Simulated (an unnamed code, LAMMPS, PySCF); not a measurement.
**Ladder of methods for the bulk modulus of rock-salt MgO**

Reference value: 170 GPa (measured, 0 K value with the zero-point phonon effect removed; as tabulated in Mejia-Rodriguez and Trickey (2018), arXiv:1807.09216).

Q: What do ionic model lewis1985b, LDA, PBE, r²SCAN, B3LYP (VWN-RPA form), HSE06, PBE0, r²SCAN0, Hartree–Fock, MP2, CCSD, CCSD(T) give, and how far is each from the reference?

A: 
| level (code) | value (GPa) | cell (Å³/atom) | error (%) |
|---|---|---|---|
| ionic model lewis1985b (shell model, LAMMPS) | 210 | 9.33 | +24 |
| LDA (unnamed code) | 172 | 9.00 | +1.2 |
| PBE (unnamed code) | 149 | 9.62 | -12.4 |
| r²SCAN (unnamed code) | 167 | 9.29 | -1.8 |
| B3LYP (VWN-RPA form) (unnamed code) | 161 | 9.42 | -5.3 |
| HSE06 (unnamed code) | 167 | 9.27 | -1.8 |
| PBE0 (unnamed code) | 167 | 9.28 | -1.8 |
| r²SCAN0 (unnamed code) | 177 | 9.10 | +4.1 |
| Hartree–Fock (unnamed code) | 182 | 9.15 | +7.1 |
| MP2 (PySCF) | 152 ± 5 | 9.57 | -10.6 |
| CCSD (PySCF) | 160 ± 5 | 9.43 | -5.9 |
| CCSD(T) (PySCF) | 156 ± 5 | 9.50 | -8.2 |

Once the reference is moved by up to 1.9 % (a margin picked here for doubts on the reference and the settings) and values within 1.7 % count as equal, the nearest can be LDA (+1.2 %), r²SCAN (-1.8 %), HSE06 (-1.8 %), PBE0 (-1.8 %) or r²SCAN0 (+4.1 %). Of all twelve levels, ionic model lewis1985b (+24 %) misses by most. Within 15 %: LDA, PBE, r²SCAN, B3LYP (VWN-RPA form), HSE06, PBE0, r²SCAN0, Hartree–Fock, MP2, CCSD, CCSD(T).

A ± on a computed value is a rough bar: the spread of its extrapolation, a floor set from checks against published values, or a statistical error. Each level is taken at its own relaxed cell. Cutoffs and k meshes differ between the levels. MP2, CCSD and CCSD(T) leave the Mg 2s and 2p electrons out of the correlation, and their bars don't cover this, so their misses aren't those of the methods alone. The unnamed code's density-functional and Hartree–Fock values are scalar-relativistic unless marked +SOC, with PAW data made under PBE.

Empirical potentials (ionic model lewis1985b) are fitted to chosen data: where that held the value shown, agreement is built in, and what lay outside the fit can be far off.

Differences are worked out from the printed values.

The unnamed code is a first-principles code.
